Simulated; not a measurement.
# CH2Al (quartet): one geometry, many settings at scale of all distances = 1.291, part 2 of 2

Gaussian basis; the settings change from run to run. Earlier steps stand in the parts before.

### Step 7. CCSDT(Q)/B on ROHF/6-31G

File in.yaml:

```yaml
crystal:
  periodic: [false, false, false]
  atoms:
    - {symbol: Al, position_ang: [0.000000, 0.000000, 0.897294]}
    - {symbol: C, position_ang: [0.000000, 0.000000, -1.617318]}
    - {symbol: H, position_ang: [0.000000, 1.182948, -2.373780]}
    - {symbol: H, position_ang: [0.000000, -1.182948, -2.373780]}
basis:
  gaussian: {orbitals: 6-31G}
magnetization: {spin_polarized: false, initial_magnetization: 3}
correlation: {method: ccsdt_q_b, electrons: all}
```

The run is started by

```sh
$ dft run in.yaml --threads 1 --pin off --events-out ev --progress --plain --max-ram 2393MiB
```

What it wrote:

```text
Functional definition: HF
  name "HF"
  cite "Fock, Z. Phys. 61, 126 (1930) doi:10.1007/BF01340294"
  parent pbe
  exchange = exact_x
  correlation = 0
567 factors; integrals over basis functions are off by at most 8.8e-8 eV
mean field evaluation 1: about -7636.6320 eV, gradient 7.4e0 eV
mean field evaluation 2: about -7636.6328 eV, gradient 7.4e0 eV
mean field evaluation 4: about -7637.4295 eV, gradient 2.0e0 eV
mean field evaluation 8: about -7637.4848 eV, gradient 2.5e-1 eV
mean field evaluation 16: about -7637.3355 eV, gradient 3.9e0 eV
mean field evaluation 32: about -7637.3339 eV, gradient 3.0e-6 eV
mean field evaluation 64: about -7637.3338 eV, gradient 3.6e-2 eV
mean field evaluation 96: about -7634.3268 eV, gradient 5.9e0 eV
mean field evaluation 128: about -7628.9895 eV, gradient 1.9e1 eV
mean field evaluation 160: about -7631.9315 eV, gradient 2.2e-2 eV
mean field evaluation 192: about -7634.8313 eV, gradient 7.8e0 eV
mean field evaluation 224: about -7632.9781 eV, gradient 1.5e-1 eV
mean field evaluation 256: about -7633.9257 eV, gradient 2.1e-1 eV
mean field evaluation 288: about -7637.4887 eV, gradient 1.3e-1 eV
mean field evaluation 320: about -7633.9192 eV, gradient 1.5e-3 eV
mean field evaluation 352: about -7632.9757 eV, gradient 1.8e-1 eV
mean field -7637.48894398 eV, -280.6725418153 hartree, gradient 6.5e-6 eV, S^2 3.750000; 8 other end points of the search recorded, 0 dependent functions left out
mean field evaluation 384: about -7637.8133 eV, gradient 4.7e-2 eV
determinant -7637.48894398 eV, -280.6725418153 hartree, with singles and doubles -7641.33868819 eV, -280.8140173054 hartree
determinant -7637.33388472 eV, -280.6668434927 hartree, with singles and doubles -7641.12591886 eV, -280.8061981768 hartree
determinant -7636.05716203 eV, -280.6199247993 hartree, with singles and doubles -7639.69234986 eV, -280.7535154880 hartree
determinant -7634.11063567 eV, -280.5483912750 hartree, with singles and doubles -7638.45362212 eV, -280.7079930831 hartree
determinant -7637.48894398 eV, -280.6725418153 hartree, with singles and doubles -7641.33586164 eV, -280.8139134318 hartree
determinant -7637.33388472 eV, -280.6668434927 hartree, with singles and doubles -7641.12255338 eV, -280.8060744978 hartree
mean field evaluation 416: about -7636.9867 eV, gradient 2.8e0 eV
reference -7637.48894398 eV, -280.6725418153 hartree; 12, 9 occupied and 14, 17 virtual orbitals, 567 factors
second order -2.69723790 eV of doubles, -0.10289550 eV of singles
cycle   1  -3.32789598 eV  change   -5.2e-1 eV  update   1.0e-1
cycle   2  -3.77421655 eV  change   -4.5e-1 eV  update   5.4e-2
cycle   3  -3.90060450 eV  change   -1.3e-1 eV  update   3.3e-2
cycle   4  -3.93756242 eV  change   -3.7e-2 eV  update   2.1e-2
cycle   5  -3.97140850 eV  change   -3.4e-2 eV  update   1.0e-2
cycle   6  -3.97493208 eV  change   -3.5e-3 eV  update   5.4e-3
cycle   7  -3.96927770 eV  change    5.7e-3 eV  update   2.8e-3
cycle   8  -3.97269619 eV  change   -3.4e-3 eV  update   1.6e-3
cycle   9  -3.97355382 eV  change   -8.6e-4 eV  update   8.8e-4
cycle  10  -3.97251443 eV  change    1.0e-3 eV  update   4.3e-4
cycle  11  -3.97278247 eV  change   -2.7e-4 eV  update   2.0e-4
cycle  12  -3.97286321 eV  change   -8.1e-5 eV  update   1.1e-4
cycle  13  -3.97295781 eV  change   -9.5e-5 eV  update   5.9e-5
cycle  14  -3.97295723 eV  change    5.8e-7 eV  update   3.5e-5
cycle  15  -3.97293100 eV  change    2.6e-5 eV  update   1.7e-5
cycle  16  -3.97293548 eV  change   -4.5e-6 eV  update   7.7e-6
cycle  17  -3.97294143 eV  change   -6.0e-6 eV  update   4.0e-6
cycle  18  -3.97294276 eV  change   -1.3e-6 eV  update   1.9e-6
perturbative correction -0.00751751 eV, -0.0002762635 hartree
Total energy: -7641.46940425 eV, -280.8188210322 hartree
```

Wall time 16 s (1 thread of Intel Xeon 6975P-C, shared host); peak memory 0.58 GiB.

From the report: correlation -3.9805 eV; T1 0.043; largest double amplitude 0.11.

### Step 8. MRCISD+Q(5,4)/6-31G

Changes to in.yaml since step 7:

```diff
@@ -10,2 +10,3 @@
 magnetization: {spin_polarized: false, initial_magnetization: 3}
-correlation: {method: ccsdt_q_b, electrons: all}
+correlation: {method: fic_mrcisd_q, electrons: outside_noble_gas, active_space: {window: {electrons: 5, orbitals: 4}}}
+scf: {lower_state_search: off}
```

The command is unchanged.

What it wrote:

```text
Functional definition: HF
  name "HF"
  cite "Fock, Z. Phys. 61, 126 (1930) doi:10.1007/BF01340294"
  parent pbe
  exchange = exact_x
  correlation = 0
these checks for a lower state are left out or cut short: stability, starts, cluster_reference, orbital_swaps, neighbouring_geometries, increment
329 factors; integrals over basis functions are off by at most 3.0e-4 eV
mean field evaluation 1: about -7636.6320 eV, gradient 7.4e0 eV
mean field evaluation 2: about -7636.6328 eV, gradient 7.4e0 eV
mean field evaluation 4: about -7637.4293 eV, gradient 2.0e0 eV
mean field evaluation 8: about -7637.4847 eV, gradient 2.5e-1 eV
mean field -7637.48886259 eV, -280.6725388245 hartree, gradient 6.5e-6 eV, S^2 3.750000; 0 other end points of the search recorded, 0 dependent functions left out
reference -7637.48886259 eV, -280.6725388245 hartree; 12, 9 occupied and 14, 17 virtual orbitals, 329 factors
state -7637.48886259 eV, -280.6725388245 hartree
contracted CI cycle   1: correlation 0.00000000 eV, 0.0000000000 hartree, residual 1.18e1 eV
contracted CI cycle   2: correlation -3.03715213 eV, -0.1116132823 hartree, residual 3.03e0 eV
contracted CI cycle   3: correlation -3.31017753 eV, -0.1216467806 hartree, residual 1.01e0 eV
contracted CI cycle   4: correlation -3.33873338 eV, -0.1226961885 hartree, residual 2.43e-1 eV
contracted CI cycle   5: correlation -3.34061485 eV, -0.1227653312 hartree, residual 7.22e-2 eV
contracted CI cycle   6: correlation -3.34078220 eV, -0.1227714814 hartree, residual 2.37e-2 eV
contracted CI cycle   7: correlation -3.34079962 eV, -0.1227721217 hartree, residual 8.37e-3 eV
contracted CI cycle   8: correlation -3.34080189 eV, -0.1227722050 hartree, residual 2.71e-3 eV
contracted CI cycle   9: correlation -3.34080212 eV, -0.1227722134 hartree, residual 8.65e-4 eV
state -7637.48886259 eV, -280.6725388245 hartree; corrected -7641.22058875 eV, -280.8096772313 hartree
WARN: 1 active orbitals are nearly empty or full. The corrections depend on them more than the energy does, and are more stable in an active space without them
Total energy: -7641.22058875 eV, -280.8096772313 hartree
Checks for a lower state left out: stability, starts, cluster_reference, orbital_swaps, neighbouring_geometries, increment
```

Run time: 0.42 s. Hardware: 1 thread of Intel Xeon 6975P-C, shared host.

From the report: 2 determinants; active occupations 2.00, 1.00, 1.00, 1.00. The report marks this result as in doubt.

### Step 9. NEVPT2(9,6)/STO-3G

File in.yaml:

```yaml
crystal:
  periodic: [false, false, false]
  atoms:
    - {symbol: Al, position_ang: [0.000000, 0.000000, 0.897294]}
    - {symbol: C, position_ang: [0.000000, 0.000000, -1.617318]}
    - {symbol: H, position_ang: [0.000000, 1.182948, -2.373780]}
    - {symbol: H, position_ang: [0.000000, -1.182948, -2.373780]}
basis:
  gaussian: {orbitals: STO-3G}
magnetization: {spin_polarized: false, initial_magnetization: 3}
correlation: {method: sc_nevpt2, electrons: outside_noble_gas, active_space: {window: {electrons: 9, orbitals: 6}, states: [{multiplicity: 4, weights: [1, 1]}]}}
```

The command is unchanged.

What it wrote:

```text
Functional definition: HF
  name "HF"
  cite "Fock, Z. Phys. 61, 126 (1930) doi:10.1007/BF01340294"
  parent pbe
  exchange = exact_x
  correlation = 0
251 factors; integrals over basis functions are off by at most 2.7e-8 eV
mean field evaluation 1: about -7537.8823 eV, gradient 1.2e1 eV
mean field evaluation 2: about -7537.9950 eV, gradient 1.2e1 eV
mean field evaluation 4: about -7541.5807 eV, gradient 1.0e1 eV
mean field evaluation 8: about -7542.8555 eV, gradient 1.6e-1 eV
mean field evaluation 16: about -7537.8823 eV, gradient 1.2e1 eV
mean field evaluation 32: about -7541.5258 eV, gradient 5.7e-3 eV
mean field evaluation 64: about -7541.6230 eV, gradient 6.8e-1 eV
mean field evaluation 96: about -7541.5241 eV, gradient 2.6e-2 eV
mean field evaluation 128: about -7541.5241 eV, gradient 3.2e-4 eV
mean field -7542.84800747 eV, -277.1945515484 hartree, gradient 1.5e-6 eV, S^2 3.750000; 14 other end points of the search recorded, 0 dependent functions left out
reference -7542.84800747 eV, -277.1945515484 hartree; 12, 9 occupied and 4, 7 virtual orbitals, 251 factors
state -7542.71521141 eV, -277.1896713833 hartree
state -7538.66564999 eV, -277.0408527461 hartree
state -7542.71521141 eV, -277.1896713833 hartree; corrected -7544.41462034 eV, -277.2521235095 hartree
state -7538.66564999 eV, -277.0408527461 hartree; corrected -7540.44442096 eV, -277.1062213736 hartree
Total energy: -7542.42952065 eV, -277.1791724415 hartree
```

Run time: 0.33 s. Hardware: 1 thread of Intel Xeon 6975P-C, shared host.

From the report: 6 determinants; active occupations (of the averaged states) 2.00, 2.00, 1.50, 1.50, 1.00, 1.00.

### Step 10. BCCD(T) on UHF/cc-pVDZ

File in.yaml:

```yaml
crystal:
  periodic: [false, false, false]
  atoms:
    - {symbol: Al, position_ang: [0.000000, 0.000000, 0.897294]}
    - {symbol: C, position_ang: [0.000000, 0.000000, -1.617318]}
    - {symbol: H, position_ang: [0.000000, 1.182948, -2.373780]}
    - {symbol: H, position_ang: [0.000000, -1.182948, -2.373780]}
basis:
  gaussian: {orbitals: cc-pVDZ, point_charges: [{charge: 0.50, position_ang: [3.950, 0.637, 0.320]}]}
magnetization: {spin_polarized: true, initial_magnetization: 3}
correlation: {method: bccd_t, electrons: valence}
```

Same command.

What it wrote:

```text
Functional definition: HF
  name "HF"
  cite "Fock, Z. Phys. 61, 126 (1930) doi:10.1007/BF01340294"
  parent pbe
  exchange = exact_x
  correlation = 0
403 factors; integrals over basis functions are off by at most 1.0e-3 eV
mean field evaluation 1: about -7637.7727 eV, gradient 7.8e0 eV
mean field evaluation 2: about -7637.7739 eV, gradient 7.8e0 eV
mean field evaluation 4: about -7638.8193 eV, gradient 1.5e0 eV
mean field evaluation 8: about -7638.9124 eV, gradient 1.9e-1 eV
mean field evaluation 16: about -7638.9832 eV, gradient 1.5e-1 eV
mean field evaluation 32: about -7638.9116 eV, gradient 1.9e-1 eV
mean field evaluation 64: about -7638.9877 eV, gradient 1.5e-6 eV
mean field evaluation 96: about -7638.8590 eV, gradient 7.6e-2 eV
mean field evaluation 128: about -7637.1930 eV, gradient 9.8e-4 eV
mean field evaluation 160: about -7637.1350 eV, gradient 1.7e0 eV
mean field evaluation 192: about -7635.3939 eV, gradient 6.6e-1 eV
mean field evaluation 224: about -7634.3749 eV, gradient 4.3e0 eV
mean field -7638.98771885 eV, -280.7276207759 hartree, gradient 2.2e-6 eV, S^2 3.858909; 8 other end points of the search recorded, 0 dependent functions left out
determinant -7638.98771885 eV, -280.7276207759 hartree, with singles and doubles -7643.90281161 eV, -280.9082471033 hartree
determinant -7638.85925817 eV, -280.7228999330 hartree, with singles and doubles -7643.84456696 eV, -280.9061066519 hartree
determinant -7637.19297046 eV, -280.6616649892 hartree, with singles and doubles -7642.27544517 eV, -280.8484424897 hartree
determinant -7638.98771885 eV, -280.7276207759 hartree, with singles and doubles -7643.91066388 eV, -280.9085356689 hartree
determinant -7638.85925817 eV, -280.7228999330 hartree, with singles and doubles -7643.83567526 eV, -280.9057798880 hartree
6 core orbitals not correlated: weight in the atoms' cores, before any rotation towards them, 1.000 or more for the frozen orbitals, at most 0.000 for the correlated occupied ones
reference -7638.98771885 eV, -280.7276207759 hartree; 6, 3 occupied and 30, 33 virtual orbitals, 403 factors
second order -3.86552056 eV of doubles, -0.00000000 eV of singles
cycle   1  -4.92941431 eV  change   -6.5e-3 eV  update   2.0e-2
cycle   2  -4.91417977 eV  change    1.5e-2 eV  update   6.3e-3
cycle   3  -4.90928797 eV  change    4.9e-3 eV  update   2.7e-3
cycle   4  -4.90838072 eV  change    9.1e-4 eV  update   1.5e-3
cycle   5  -4.90861452 eV  change   -2.3e-4 eV  update   8.6e-4
cycle   6  -4.90846959 eV  change    1.4e-4 eV  update   6.7e-4
cycle   7  -4.90846198 eV  change    7.6e-6 eV  update   5.8e-4
cycle   8  -4.90840245 eV  change    6.0e-5 eV  update   5.4e-4
cycle   9  -4.90831377 eV  change    8.9e-5 eV  update   5.2e-4
cycle  10  -4.90825753 eV  change    5.6e-5 eV  update   5.0e-4
cycle  11  -4.90822444 eV  change    3.3e-5 eV  update   4.8e-4
cycle  12  -4.90855131 eV  change   -3.3e-4 eV  update   3.9e-4
cycle  13  -4.90847230 eV  change    7.9e-5 eV  update   3.0e-4
cycle  14  -4.90779003 eV  change    6.8e-4 eV  update   2.3e-4
cycle  15  -4.90806497 eV  change   -2.7e-4 eV  update   9.5e-5
cycle  16  -4.90790015 eV  change    1.6e-4 eV  update   7.1e-5
cycle  17  -4.90785172 eV  change    4.8e-5 eV  update   2.9e-5
cycle  18  -4.90790542 eV  change   -5.4e-5 eV  update   1.9e-5
cycle  19  -4.90791469 eV  change   -9.3e-6 eV  update   6.6e-6
perturbative correction -0.18115161 eV, -0.0066571987 hartree
Total energy: -7644.07678515 eV, -280.9146405128 hartree
```

It took 2.6 s on 1 thread of Intel Xeon 6975P-C, shared host.

From the report: ⟨S²⟩ of the determinant 3.859 (pure quartet: 3.75); correlation -5.0891 eV; largest double amplitude 0.09.

### Step 11. All runs side by side

Where basis and cores are those of an earlier FCI/6-31G run (-7641.3539 eV), and the state is the same kind, the miss against it is given. † marks a result that the program doubts.

| level | correlated | functions | energy (eV) | from FCI (meV) | time |
| --- | --- | --- | --- | --- | --- |
| CCSDT(Q) on ROHF/6-31G | outside noble gas | 26 | -7641.3528 | 1.1 | 3.7 s |
| BCCD(T) on ROHF/def2-SVP (beside a point charge) | outside noble gas | 42 | -7641.4175 |  | 8 s |
| MRCISD+Q(9,6)/6-31G (lowest root of an average, relativity set) | outside noble gas | 26 | -7652.5153 |  | 0.96 s |
| CASCI(7,5)/6-31G |  | 26 | -7637.4903 | 3863.6 | 0.3 s |
| CASSCF(9,8)/6-31G (mean of several states) |  | 26 | -7637.6547 |  | 2 s |
| CCSDT(Q)/B on ROHF/6-31G | all | 26 | -7641.4694 |  | 16 s |
| MRCISD+Q(5,4)/6-31G † | outside noble gas | 26 | -7641.2206 | 133.3 | 0.42 s |
| NEVPT2(9,6)/STO-3G (mean of several states) | outside noble gas | 16 | -7542.4295 |  | 0.33 s |
| BCCD(T) on UHF/cc-pVDZ (beside a point charge) | valence | 42 | -7644.0768 |  | 2.6 s |

### Step 12. Summary of results

The summary covers parts 1 to 2.

```
quantity                           value
    runs                               9
quickest         CASCI(7,5)/6-31G, 0.3 s
 slowest  CCSDT(Q)/B on ROHF/6-31G, 16 s
```

In words: Total energies in different bases, with other cores or another treatment of relativity can't be set against each other. CCSDT(Q)/B on ROHF/6-31G took 52 times as long as CASCI(7,5)/6-31G; the jobs differ in more than the method. Among the correlated runs with a miss given, it spans +1 to +133 meV. Hartree-Fock, CASSCF and CASCI lack dynamic correlation by design.
